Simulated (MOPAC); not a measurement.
Input for MOPAC: AM1 on CF4 (SMILES FC(F)(F)F), a point of a bond scan (R = 1.459 Å).

```
AM1 1SCF PRECISE CHARGE=0 THREADS=1
CF4

F     -0.05596773 1    -1.13923027 1    -0.90919420 1
C      0.00000000 1     0.00000000 1    -0.00000000 1
F     -0.13658898 1     1.12376048 1    -0.69055263 1
F     -0.97996452 1    -0.09483379 1     0.88827541 1
F      1.16743325 1     0.00673719 1     0.62881741 1
```

Program output:

```
*******************************************************************************
 **                                                                           **
 **                              MOPAC v23.2.5                                **
 **                                                                           **
 *******************************************************************************
 ** MOPAC's Digital Object Identifier: https://doi.org/10.5281/zenodo.6511958 **
 **                                                                           **
 ** Please cite the open-source release paper for use of this MOPAC version:  **
 ** J. E. Moussa and J. J. P. Stewart (2026)                                  **
 ** MOPAC: An open-source semiempirical molecular orbital program             **
 ** J. Open Source Softw., 11(119), 8025, https://doi.org/10.21105/joss.08025 **
 *******************************************************************************

                              AM1 CALCULATION RESULTS

 *******************************************************************************
 *  AM1        - The AM1 Hamiltonian to be used
 *
 *
 *
 *                 CHARGE ON SYSTEM = 0
 *
 *
 *
 *  PRECISE    - TIGHTER CRITERIA TO BE USED
 *  1SCF       - DO 1 SCF AND THEN STOP
 *  THREADS=1  - MULTI-THREADING NOT USED
 *  T=         - A TIME OF 172800.0 SECONDS REQUESTED
 *  DUMP=N     - RESTART FILE WRITTEN EVERY 7200.0 SECONDS REQUESTED
 *******************************************************************************
AM1 1SCF PRECISE CHARGE=0 THREADS=1
 CF4

   ATOM   CHEMICAL          X               Y               Z
  NUMBER   SYMBOL      (ANGSTROMS)     (ANGSTROMS)     (ANGSTROMS)

     1       F         -0.05596773  *  -1.13923027  *  -0.90919420  *
     2       C          0.00000000  *   0.00000000  *  -0.00000000  *
     3       F         -0.13658898  *   1.12376048  *  -0.69055263  *
     4       F         -0.97996452  *  -0.09483379  *   0.88827541  *
     5       F          1.16743325  *   0.00673719  *   0.62881741  *



          CARTESIAN COORDINATES

    NO.       ATOM           X           Y           Z

     1         F         -0.0560     -1.1392     -0.9092
     2         C          0.0000      0.0000     -0.0000
     3         F         -0.1366      1.1238     -0.6906
     4         F         -0.9800     -0.0948      0.8883
     5         F          1.1674      0.0067      0.6288

  C: (AM1): M.J.S. DEWAR ET AL, J. AM. CHEM. SOC. 107 3902-3909 (1985)
  F: (AM1): M.J.S. DEWAR AND E. G. ZOEBISCH, THEOCHEM, 180, 1 (1988).

           Empirical Formula: C F4  =     5 atoms



      MOLECULAR POINT GROUP   :   C3v


      RHF CALCULATION, NO. OF DOUBLY OCCUPIED LEVELS = 16


 -------------------------------------------------------------------------------
 AM1 1SCF PRECISE CHARGE=0 THREADS=1
 CF4



     1SCF WAS SPECIFIED, SO BFGS WAS NOT USED
     SCF FIELD WAS ACHIEVED


                              AM1 CALCULATION
                                                       MOPAC v23.2.5 Linux




          FINAL HEAT OF FORMATION =       -218.00443 KCAL/MOL =    -912.13054 KJ/MOL


          COSMO AREA              =         88.39 SQUARE ANGSTROMS
          COSMO VOLUME            =         70.53 CUBIC ANGSTROMS

          IONIZATION POTENTIAL    =         15.098927 EV
          HOMO LUMO ENERGIES (EV) =        -15.099  1.005
          NO. OF FILLED LEVELS    =         16
          MOLECULAR WEIGHT        =         88.0046         POINT GROUP:  C3v

          MOLECULAR DIMENSIONS (Angstroms)

            Atom       Atom       Distance
            F     5    F     1     2.27496
            F     4    F     3     2.16540
            F     3    F     1     1.56674


          SCF CALCULATIONS        =          1





   ATOM   CHEMICAL          X               Y               Z
  NUMBER   SYMBOL      (ANGSTROMS)     (ANGSTROMS)     (ANGSTROMS)

     1       F         -0.05596773  *  -1.13923027  *  -0.90919420  *
     2       C          0.00000000  *   0.00000000  *  -0.00000000  *
     3       F         -0.13658898  *   1.12376048  *  -0.69055263  *
     4       F         -0.97996452  *  -0.09483379  *   0.88827541  *
     5       F          1.16743325  *   0.00673719  *   0.62881741  *

                             CARTESIAN COORDINATES

   1    F       -0.055967730    -1.139230270    -0.909194200
   2    C        0.000000000     0.000000000    -0.000000000
   3    F       -0.136588980     1.123760480    -0.690552630
   4    F       -0.979964520    -0.094833790     0.888275410
   5    F        1.167433250     0.006737190     0.628817410


           Empirical Formula: C F4  =     5 atoms



      MOLECULAR POINT GROUP   :   C3v


                  EIGENVALUES
 -53.96444 -50.68224 -50.68224 -48.47600 -27.20151 -21.14238 -20.98333 -20.98333
 -16.49971 -16.49971 -15.82139 -15.65593 -15.65593 -15.28158 -15.28158 -15.09893
   1.00486   2.49993   2.97074   2.97074


              NET ATOMIC CHARGES AND DIPOLE CONTRIBUTIONS

  ATOM NO.   TYPE          CHARGE      No. of ELECS.   s-Pop       p-Pop
    1          F          -0.171467        7.1715     1.94837     5.22309
    2          C           0.579971        3.4200     1.14234     2.27769
    3          F          -0.136168        7.1362     1.91330     5.22287
    4          F          -0.136168        7.1362     1.91330     5.22287
    5          F          -0.136168        7.1362     1.91330     5.22287
 DIPOLE           X         Y         Z       TOTAL
 POINT-CHG.     0.013     0.261     0.208     0.334
 HYBRID         0.000     0.003     0.003     0.004
 SUM            0.013     0.264     0.211     0.338


          ATOMIC ORBITAL ELECTRON POPULATIONS

     Atom    s        px        py        pz
    1  F   1.94837   1.97161   1.54881   1.70268
    2  C   1.14234   0.75117   0.76595   0.76057
    3  F   1.91330   1.94717   1.48854   1.78716
    4  F   1.91330   1.61196   1.94794   1.66297
    5  F   1.91330   1.46739   1.95009   1.80539

 **********************
 *                    *
 * JOB ENDED NORMALLY *
 *                    *
 **********************




 == MOPAC DONE ==
```

The run finished.

Cost: about 0.03 core-seconds (a rough figure).
